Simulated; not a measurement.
**SiH4O (singlet): one geometry, many settings**

What do other methods and options give for SiH4O (singlet) at this geometry, and how long do they take?

The runs use an electronic-structure code, Gaussian basis; the settings change from run to run.

12 further runs of the same task are left out: 5 that didn't finish, 7 set aside as unsound or not needed.

**1. The system**

The geometry is a PBE0/def2-TZVP stationary point (not a proven minimum).

6 atoms, charge 0, spin multiplicity 1.

Atoms are counted from 1 here; the program's logs count them from 0.

Bond lengths: Si1–O2 1.648 Å, Si1–H3 1.489 Å, Si1–H4 1.481 Å, Si1–H5 1.489 Å, O2–H6 0.958 Å. Angles: O2–Si1–H3 111.7°, O2–Si1–H4 105.9°, O2–Si1–H5 111.7°, H3–Si1–H4 109.9°, H3–Si1–H5 107.9°, H4–Si1–H5 109.9°, Si1–O2–H6 117.8°.

As a file:

```
Si    0.00000   -0.02482    0.56001
O     0.00000    0.09662   -1.08344
H     1.20356   -0.74625    1.05776
H     0.00000    1.36512    1.06996
H    -1.20356   -0.74625    1.05776
H     0.00000   -0.71476   -1.59189
```

**2. MP2 on UHF/cc-pVDZ**

The input, in.yaml:

```yaml
crystal:
  periodic: [false, false, false]
  atoms:
    - {symbol: Si, position_ang: [0.000000, -0.024816, 0.560007]}
    - {symbol: O, position_ang: [0.000000, 0.096617, -1.083436]}
    - {symbol: H, position_ang: [1.203564, -0.746254, 1.057763]}
    - {symbol: H, position_ang: [0.000000, 1.365115, 1.069958]}
    - {symbol: H, position_ang: [-1.203564, -0.746254, 1.057763]}
    - {symbol: H, position_ang: [0.000000, -0.714756, -1.591887]}
basis:
  gaussian: {orbitals: cc-pVDZ}
magnetization: {spin_polarized: true, initial_magnetization: 0}
correlation: {method: mp2, electrons: valence}
scf: {lower_state_search: off}
```

Started as:

```console
dft run in.yaml --threads 1 --pin off --events-out ev --progress --plain --max-ram 2176MiB
```

Output:

```text
Functional definition: HF
  name "HF"
  cite "Fock, Z. Phys. 61, 126 (1930) doi:10.1007/BF01340294"
  parent pbe
  exchange = exact_x
  correlation = 0
these checks for a lower state are left out or cut short: stability, starts, cluster_reference, orbital_swaps, neighbouring_geometries, increment
482 factors; integrals over basis functions are off by at most 1.4e-3 eV
mean field evaluation 1: about -9961.5036 eV, gradient 2.2e1 eV
mean field evaluation 2: about -9961.5389 eV, gradient 2.2e1 eV
mean field evaluation 4: about -9963.4929 eV, gradient 1.4e0 eV
mean field evaluation 8: about -9963.5113 eV, gradient 3.5e-4 eV
mean field -9963.51130894 eV, -366.1522870929 hartree, gradient 2.5e-6 eV, S^2 0.000000; 0 other end points of the search recorded, 0 dependent functions left out
6 core orbitals not correlated: weight in the atoms' cores, before any rotation towards them, 1.000 or more for the frozen orbitals, at most 0.000 for the correlated occupied ones
reference -9963.51130894 eV, -366.1522870929 hartree; 7, 7 occupied and 39, 39 virtual orbitals, 482 factors
second order -8.05964880 eV of doubles, -0.00000000 eV of singles
Total energy: -9971.57095774 eV, -366.4484737232 hartree
Checks for a lower state left out: stability, starts, cluster_reference, orbital_swaps, neighbouring_geometries, increment
```

It took 0.73 s on 1 thread of AMD EPYC 7R43, shared host.

From the report: ⟨S²⟩ of the determinant 0.000 (pure singlet: 0.00).

**3. CCSD on UHF/cc-pVDZ**

in.yaml, as its differences from that of step 2:

```diff
@@ -12,3 +12,3 @@
 magnetization: {spin_polarized: true, initial_magnetization: 0}
-correlation: {method: mp2, electrons: valence}
-scf: {lower_state_search: off}
+correlation: {method: ccsd, electrons: outside_noble_gas}
+scf: {omitted_lower_state_checks: [cluster_reference]}
```

The command is unchanged.

Output, cut to the lines that bear on the results:

```text
Functional definition: HF
  name "HF"
  cite "Fock, Z. Phys. 61, 126 (1930) doi:10.1007/BF01340294"
  parent pbe
[...]
482 factors; integrals over basis functions are off by at most 1.4e-3 eV
[...]
mean field -9963.51130894 eV, -366.1522870929 hartree, gradient 2.5e-6 eV, S^2 0.000000; 0 other end points of the search recorded, 0 dependent functions left out
6 core orbitals not correlated: weight in the atoms' cores, before any rotation towards them, 1.000 or more for the frozen orbitals, at most 0.000 for the correlated occupied ones
reference -9963.51130894 eV, -366.1522870929 hartree; 7, 7 occupied and 39, 39 virtual orbitals, 482 factors
second order -8.05964880 eV of doubles, -0.00000000 eV of singles
cycle   1  -8.52123365 eV  change   -4.6e-1 eV  update   6.8e-2
[...]
cycle   9  -8.82620570 eV  change   -3.3e-6 eV  update   6.4e-6
Total energy: -9972.33751464 eV, -366.4766441698 hartree
Checks for a lower state left out: cluster_reference
```

Run time: 2.3 s. Hardware: 1 thread of AMD EPYC 7R43, shared host.

From the report: ⟨S²⟩ of the determinant 0.000 (pure singlet: 0.00); correlation -8.8262 eV; T1 0.011; largest double amplitude 0.03.

**4. MP2 on UHF/cc-pVDZ**

in.yaml, as its differences from that of step 3:

```diff
@@ -12,3 +12,2 @@
 magnetization: {spin_polarized: true, initial_magnetization: 0}
-correlation: {method: ccsd, electrons: outside_noble_gas}
-scf: {omitted_lower_state_checks: [cluster_reference]}
+correlation: {method: mp2, electrons: outside_noble_gas}
```

Same command.

Output:

```text
Functional definition: HF
  name "HF"
  cite "Fock, Z. Phys. 61, 126 (1930) doi:10.1007/BF01340294"
  parent pbe
  exchange = exact_x
  correlation = 0
482 factors; integrals over basis functions are off by at most 1.4e-3 eV
mean field evaluation 1: about -9961.5036 eV, gradient 2.2e1 eV
mean field evaluation 2: about -9961.5389 eV, gradient 2.2e1 eV
mean field evaluation 4: about -9963.4929 eV, gradient 1.4e0 eV
mean field evaluation 8: about -9963.5113 eV, gradient 3.5e-4 eV
mean field -9963.51130894 eV, -366.1522870929 hartree, gradient 2.5e-6 eV, S^2 0.000000; 0 other end points of the search recorded, 0 dependent functions left out
6 core orbitals not correlated: weight in the atoms' cores, before any rotation towards them, 1.000 or more for the frozen orbitals, at most 0.000 for the correlated occupied ones
reference -9963.51130894 eV, -366.1522870929 hartree; 7, 7 occupied and 39, 39 virtual orbitals, 482 factors
second order -8.05964880 eV of doubles, -0.00000000 eV of singles
Total energy: -9971.57095774 eV, -366.4484737232 hartree
```

Wall time 0.85 s (1 thread of AMD EPYC 7R43, shared host).

From the report: ⟨S²⟩ of the determinant 0.000 (pure singlet: 0.00).

**5. CCSD(T)/6-31G**

in.yaml, as its differences from that of step 4:

```diff
@@ -10,4 +10,6 @@
 basis:
-  gaussian: {orbitals: cc-pVDZ}
+  gaussian: {orbitals: 6-31G}
 magnetization: {spin_polarized: true, initial_magnetization: 0}
-correlation: {method: mp2, electrons: outside_noble_gas}
+hamiltonian: {xc: {name: B3LYP}}
+correlation: {method: ccsd_t, electrons: outside_noble_gas}
+output: {forces: true}
```

Launched as before.

Output, cut to the lines that bear on the results:

```text
Functional definition: B3LYP
  name "B3LYP"
  cite "Stephens, Devlin, Chabalowski & Frisch, J. Phys. Chem. 98, 11623 (1994) doi:10.1021/j100096a001"
  cite "Becke, Phys. Rev. A 38, 3098 (1988) doi:10.1103/PhysRevA.38.3098"
  cite "Lee, Yang & Parr, Phys. Rev. B 37, 785 (1988) doi:10.1103/PhysRevB.37.785"
  cite "Vosko, Wilk & Nusair, Can. J. Phys. 58, 1200 (1980) doi:10.1139/p80-159"
[...]
343 factors; integrals over basis functions are off by at most 2.7e-4 eV
[...]
mean field -9988.46877012 eV, -367.0694568748 hartree, gradient 3.5e-6 eV, S^2 0.000000; 0 other end points of the search recorded, 0 dependent functions left out
6 core orbitals not correlated: weight in the atoms' cores, before any rotation towards them, 1.000 or more for the frozen orbitals, at most 0.000 for the correlated occupied ones
reference -9960.08986842 eV, -366.0265514729 hartree; 7, 7 occupied and 17, 17 virtual orbitals, 343 factors
second order -5.12958805 eV of doubles, -0.22444998 eV of singles
cycle   1  -5.39502756 eV  change   -5.0e-2 eV  update   7.0e-2
[...]
cycle   9  -5.66958031 eV  change   -8.8e-7 eV  update   3.8e-6
perturbative correction -0.09154621 eV, -0.0033642613 hartree
[...]
Total energy: -9965.85099494 eV, -366.2382689676 hartree
Atom 0 at     0.000000    -0.024816     0.560007 Å, force    -0.000000     0.267761     2.887457 eV/Å
Atom 1 at     0.000000     0.096617    -1.083436 Å, force     0.000000     0.253445    -2.568653 eV/Å
Atom 2 at     1.203564    -0.746254     1.057763 Å, force     0.438445    -0.281231     0.233971 eV/Å
Atom 3 at     0.000000     1.365115     1.069958 Å, force    -0.000000     0.427043     0.220280 eV/Å
Atom 4 at    -1.203564    -0.746254     1.057763 Å, force    -0.438445    -0.281231     0.233971 eV/Å
Atom 5 at     0.000000    -0.714756    -1.591887 Å, force     0.000000    -0.385787    -1.007027 eV/Å
Dipole moment:    -0.000000    -0.385580     0.103224 e Å
```

Run time: 6.5 s. Hardware: 1 thread of AMD EPYC 7R43, shared host.

From the report: ⟨S²⟩ of the determinant 0.000 (pure singlet: 0.00); correlation -5.7611 eV; T1 0.012; largest double amplitude 0.03. The orbitals are Kohn-Sham ones, so correlation energy and T1 don't compare with those on Hartree-Fock orbitals.

**6. CCSDT on UHF/6-31G**

in.yaml, as its differences from that of step 5:

```diff
@@ -12,4 +12,3 @@
 magnetization: {spin_polarized: true, initial_magnetization: 0}
-hamiltonian: {xc: {name: B3LYP}}
-correlation: {method: ccsd_t, electrons: outside_noble_gas}
-output: {forces: true}
+correlation: {method: ccsdt, electrons: outside_noble_gas}
+scf: {omitted_lower_state_checks: [cluster_reference]}
```

The command is unchanged.

Output, cut to the lines that bear on the results:

```text
Functional definition: HF
  name "HF"
  cite "Fock, Z. Phys. 61, 126 (1930) doi:10.1007/BF01340294"
  parent pbe
[...]
645 factors; integrals over basis functions are off by at most 6.3e-8 eV
[...]
mean field -9960.41262804 eV, -366.0384126702 hartree, gradient 9.8e-6 eV, S^2 0.000000; 0 other end points of the search recorded, 0 dependent functions left out
6 core orbitals not correlated: weight in the atoms' cores, before any rotation towards them, 1.000 or more for the frozen orbitals, at most 0.000 for the correlated occupied ones
reference -9960.41262804 eV, -366.0384126702 hartree; 7, 7 occupied and 17, 17 virtual orbitals, 645 factors
second order -4.89294829 eV of doubles, -0.00000000 eV of singles
cycle   1  -5.14578820 eV  change   -2.5e-1 eV  update   7.1e-2
[...]
cycle  12  -5.50181981 eV  change    7.3e-8 eV  update   9.8e-7
Total energy: -9965.91444785 eV, -366.2406008189 hartree
Checks for a lower state left out: cluster_reference
```

It took 7 s on 1 thread of AMD EPYC 7R43, shared host.

From the report: ⟨S²⟩ of the determinant 0.000 (pure singlet: 0.00); correlation -5.5018 eV; T1 0.010; largest double amplitude 0.03.

**7. HF/STO-3G**

in.yaml, as its differences from that of step 6:

```diff
@@ -10,5 +10,6 @@
 basis:
-  gaussian: {orbitals: 6-31G}
+  gaussian: {orbitals: STO-3G}
 magnetization: {spin_polarized: true, initial_magnetization: 0}
-correlation: {method: ccsdt, electrons: outside_noble_gas}
-scf: {omitted_lower_state_checks: [cluster_reference]}
+hamiltonian: {xc: hf}
+scf: {lower_state_search: off}
+output: {forces: true, orbitals: {seedname: orbitals}}
```

The command is unchanged.

Output, cut to the lines that bear on the results:

```text
Functional definition: HF
  name "HF"
  cite "Fock, Z. Phys. 61, 126 (1930) doi:10.1007/BF01340294"
  parent pbe
[...]
214 factors; integrals over basis functions are off by at most 4.9e-5 eV
[...]
mean field -9844.05411325 eV, -361.7623161225 hartree, gradient 1.6e-6 eV, S^2 0.000000; 0 other end points of the search recorded, 0 dependent functions left out
[...]
reference -9844.05411325 eV, -361.7623161225 hartree; 13, 13 occupied and 5, 5 virtual orbitals, 214 factors
Total energy: -9844.05411325 eV, -361.7623161225 hartree
Atom 0 at     0.000000    -0.024816     0.560007 Å, force    -0.000000    -0.606334     2.250213 eV/Å
Atom 1 at     0.000000     0.096617    -1.083436 Å, force     0.000000     2.079530    -0.437923 eV/Å
Atom 2 at     1.203564    -0.746254     1.057763 Å, force    -1.345609     0.822655    -0.547051 eV/Å
Atom 3 at     0.000000     1.365115     1.069958 Å, force    -0.000000    -1.516509    -0.555953 eV/Å
Atom 4 at    -1.203564    -0.746254     1.057763 Å, force     1.345609     0.822655    -0.547051 eV/Å
Atom 5 at     0.000000    -0.714756    -1.591887 Å, force    -0.000000    -1.601996    -0.162234 eV/Å
Dipole moment:    -0.000000    -0.254845     0.074729 e Å
Checks for a lower state left out: stability, starts, cluster_reference, orbital_swaps, neighbouring_geometries, increment
```

Wall time 0.4 s (1 thread of AMD EPYC 7R43, shared host).

From the report: ⟨S²⟩ of the determinant 0.000 (pure singlet: 0.00).

**8. MP2 on RHF/def2-SVP**

in.yaml, as its differences from that of step 7:

```diff
@@ -10,6 +10,5 @@
 basis:
-  gaussian: {orbitals: STO-3G}
-magnetization: {spin_polarized: true, initial_magnetization: 0}
-hamiltonian: {xc: hf}
-scf: {lower_state_search: off}
-output: {forces: true, orbitals: {seedname: orbitals}}
+  gaussian: {orbitals: def2-SVP}
+magnetization: {spin_polarized: false}
+correlation: {method: mp2, electrons: outside_noble_gas}
+scf: {lower_state_search: full}
```

Launched as before.

Output:

```text
Functional definition: HF
  name "HF"
  cite "Fock, Z. Phys. 61, 126 (1930) doi:10.1007/BF01340294"
  parent pbe
  exchange = exact_x
  correlation = 0
500 factors; integrals over basis functions are off by at most 1.1e-3 eV
mean field evaluation 1: about -9957.4421 eV, gradient 3.1e1 eV
mean field evaluation 2: about -9957.4428 eV, gradient 3.1e1 eV
mean field evaluation 4: about -9959.4103 eV, gradient 2.1e0 eV
mean field evaluation 8: about -9959.4265 eV, gradient 3.0e-4 eV
mean field -9959.42653493 eV, -366.0021744170 hartree, gradient 2.3e-6 eV, S^2 0.000000; 0 other end points of the search recorded, 0 dependent functions left out
6 core orbitals not correlated: weight in the atoms' cores, before any rotation towards them, 1.000 or more for the frozen orbitals, at most 0.000 for the correlated occupied ones
reference -9959.42653493 eV, -366.0021744170 hartree; 7, 7 occupied and 39, 39 virtual orbitals, 500 factors
second order -8.01507646 eV of doubles, -0.00000000 eV of singles
Total energy: -9967.44161139 eV, -366.2967230439 hartree
```

Wall time 0.61 s (1 thread of AMD EPYC 7R43, shared host).

**9. BCCD(T) on UHF/STO-3G**

in.yaml, as its differences from that of step 8:

```diff
@@ -10,5 +10,6 @@
 basis:
-  gaussian: {orbitals: def2-SVP}
-magnetization: {spin_polarized: false}
-correlation: {method: mp2, electrons: outside_noble_gas}
-scf: {lower_state_search: full}
+  gaussian: {orbitals: STO-3G}
+magnetization: {spin_polarized: true, initial_magnetization: 0}
+correlation: {method: bccd_t, electrons: outside_noble_gas}
+accuracy: high
+scf: {lower_state_search: light}
```

The command is unchanged.

Output, cut to the lines that bear on the results:

```text
Functional definition: HF
  name "HF"
  cite "Fock, Z. Phys. 61, 126 (1930) doi:10.1007/BF01340294"
  parent pbe
[...]
314 factors; integrals over basis functions are off by at most 9.1e-9 eV
[...]
mean field -9844.05431568 eV, -361.7623235617 hartree, gradient 2.9e-8 eV, S^2 0.000000; 0 other end points of the search recorded, 0 dependent functions left out
6 core orbitals not correlated: weight in the atoms' cores, before any rotation towards them, 1.000 or more for the frozen orbitals, at most 0.000 for the correlated occupied ones
reference -9844.05431568 eV, -361.7623235617 hartree; 7, 7 occupied and 5, 5 virtual orbitals, 314 factors
second order -2.03885026 eV of doubles, -0.00000000 eV of singles
cycle   1  -2.52714713 eV  change   -4.9e-1 eV  update   6.1e-2
[...]
cycle  18  -2.78494136 eV  change   3.8e-10 eV  update  4.4e-10
perturbative correction -0.04712732 eV, -0.0017318970 hartree
Total energy: -9846.88638436 eV, -361.8664001660 hartree
```

Run time: 1.3 s. Hardware: 1 thread of AMD EPYC 7R43, shared host.

From the report: ⟨S²⟩ of the determinant 0.000 (pure singlet: 0.00); correlation -2.8321 eV; largest double amplitude 0.05.

**10. All runs side by side**

Where basis and cores are those of an earlier RCCSDT(Q)/cc-pVDZ run (-9972.5367 eV), and the state is the same kind, the miss against it is given.

| level | correlated | functions | energy (eV) | from RCCSDT(Q) (meV) | time |
| --- | --- | --- | --- | --- | --- |
| MP2 on UHF/cc-pVDZ | valence | 52 | -9971.5710 | 965.7 | 0.73 s |
| CCSD on UHF/cc-pVDZ | outside noble gas | 52 | -9972.3375 | 199.2 | 2.3 s |
| MP2 on UHF/cc-pVDZ | outside noble gas | 52 | -9971.5710 | 965.7 | 0.85 s |
| CCSD(T)/6-31G (on B3LYP orbitals) | outside noble gas | 30 | -9965.8510 |  | 6.5 s |
| CCSDT on UHF/6-31G | outside noble gas | 30 | -9965.9144 |  | 7 s |
| HF/STO-3G |  | 18 | -9844.0541 |  | 0.4 s |
| MP2 on RHF/def2-SVP | outside noble gas | 52 | -9967.4416 |  | 0.61 s |
| BCCD(T) on UHF/STO-3G | outside noble gas | 18 | -9846.8864 |  | 1.3 s |

**11. Summary of results**

| quantity | value |
| --- | --- |
| runs | 8 |
| quickest | HF/STO-3G, 0.4 s |
| slowest | CCSDT on UHF/6-31G, 7 s |

Total energies in different bases, with other cores or another treatment of relativity can't be set against each other. CCSDT on UHF/6-31G took 18 times as long as HF/STO-3G; the jobs differ in more than the method. Among the correlated runs with a miss given, it spans +199 to +966 meV.
